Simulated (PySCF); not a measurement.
Molecule: `C(C)=O`, C₂H₄O.

Structure with atom numbers: `[CH3:1][CH:2]=[O:3]`; H(Xn) means a hydrogen on atom n.

Spin–spin couplings on one PBE0-D3(BJ)/def2-SVP geometry, PySCF 2.14, gas phase, non-relativistic, equivalent pairs averaged; isotopes ¹³C, ¹H; basis pcJ-1.

Reference values (Hz): ¹J(C1,H(C1)) = 126.3 (measured; gas, zero-density limit; Jackowski, Chemistry 2025, 7, 16); ¹J(C1,C2) = 40.2 (measured; gas, zero-density limit; Jackowski, Chemistry 2025, 7, 16); ¹J(C2,H(C2)) = 169.8 (measured; gas, zero-density limit; Jackowski, Chemistry 2025, 7, 16).

**Question.** How do the couplings (Hz) change with the functional? Times are CPU seconds on shared hosts with different chips, so compare them loosely.

**Answer.** 
| functional | functions | ¹J(C1,H(C1)) | ¹J(C1,C2) | ¹J(C2,H(C2)) | mean abs. error | core-s |
| --- | --- | --- | --- | --- | --- | --- |
| HF | 121 | 163.6 | 80.3 | 221.7 | 43.1 | 4.7 |
| LDA | 121 | 102.2 | 26.2 | 136.1 | 23.9 | 6 |
| PBE | 121 | 122.4 | 36.1 | 157.4 | 6.8 | 9.7 |
| KT2 | 121 | 128.6 | 26.6 | 168.2 | 5.8 | 10 |
| B3LYP | 121 | 134.4 | 43.6 | 172.9 | 4.8 | 5.3 |
| PBE0 | 121 | 126.4 | 41.6 | 163.9 | 2.4 | 9.9 |
| B97-2 | 121 | 120.8 | 41.4 | 158.5 | 6.0 | 9.7 |
| BHandHLYP | 121 | 144.4 | 53.1 | 186.4 | 15.8 | 4.6 |
| CAM-B3LYP | 121 | 131.9 | 43.8 | 171.8 | 3.7 | 12 |

Errors compare magnitudes, without vibrational corrections, and the largest couplings weigh most in the mean. Closest: PBE0; furthest: HF.

Hardware used for the timed runs behind this: one thread of Arm Neoverse N1 (where recorded). Some machines were shared with other jobs.
